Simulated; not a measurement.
CH$_{2}$F$_{3}$, doublet: at the start structure of a reaction step.

Input (in.yaml):

```yaml
crystal:
  periodic: [false, false, false]
  atoms:
    - {symbol: F, position_ang: [0.494520, 0.747109, -0.541495]}
    - {symbol: C, position_ang: [0.452619, 0.546099, 0.778161]}
    - {symbol: F, position_ang: [-1.500286, -1.080936, -1.181329]}
    - {symbol: F, position_ang: [1.666874, 0.466971, 1.275123]}
    - {symbol: H, position_ang: [-0.888935, -0.426024, -1.406948]}
    - {symbol: H, position_ang: [-0.224692, -0.253319, 1.076589]}
basis:
  gaussian: {orbitals: def2-TZVPP}
magnetization: {spin_polarized: true, initial_magnetization: 1}
hamiltonian: {xc: {name: CAM-B3LYP}, dispersion: d4}
```

Run by:

```bash
dft run in.yaml --threads 4 --pin off --events-out ev --progress --plain --max-ram 9574MiB
```

Output of the program:

```
Functional definition: CAM-B3LYP
  name "CAM-B3LYP"
  cite "Yanai, Tew & Handy, Chem. Phys. Lett. 393, 51 (2004) doi:10.1016/j.cplett.2004.06.011"
  cite "Iikura, Tsuneda, Yanai & Hirao, J. Chem. Phys. 115, 3540 (2001) doi:10.1063/1.1383587"
  cite "Becke, Phys. Rev. A 38, 3098 (1988) doi:10.1103/PhysRevA.38.3098"
  cite "Lee, Yang & Parr, Phys. Rev. B 37, 785 (1988) doi:10.1103/PhysRevB.37.785"
  cite "Vosko, Wilk & Nusair, Can. J. Phys. 58, 1200 (1980) doi:10.1139/p80-159"
  parameter alpha = 0.19
  parameter beta = 0.46
  parameter omega = 0.33/bohr
  parameter ac = 0.81
  # Exact exchange under (alpha + beta erf(omega r))/r, Becke's under what is left of 1/r.
  exchange = (1 - alpha - beta)*b88_x + beta*b88_x_sr(omega) + alpha*exact_x + beta*exact_x_lr(omega)
  correlation = (1 - ac)*vwn5_c + ac*lyp_c
766 factors; their error is unknown
162 factors; integrals over basis functions are off by at most 1.8e-5 eV
mean field evaluation 1: about -9217.7904 eV, gradient 2.9e1 eV
mean field evaluation 2: about -9217.0886 eV, gradient 3.5e1 eV
mean field evaluation 4: about -9220.1199 eV, gradient 7.8e-1 eV
mean field evaluation 8: about -9220.1218 eV, gradient 4.8e-2 eV
mean field evaluation 16: about -9220.1459 eV, gradient 6.4e-5 eV
mean field -9220.14589376 eV, -338.8341119564 hartree, gradient 6.4e-5 eV, S^2 0.752318; 0 other end points of the search recorded, 0 dependent functions left out
reference -9220.14597822 eV, -338.8341150602 hartree; 18, 17 occupied and 134, 135 virtual orbitals, 766 factors
Total energy: -9220.18511008 eV, -338.8355531295 hartree
```

The run took about 1.5 s on 4 CPU threads of an Arm Neoverse V1 (shared host).
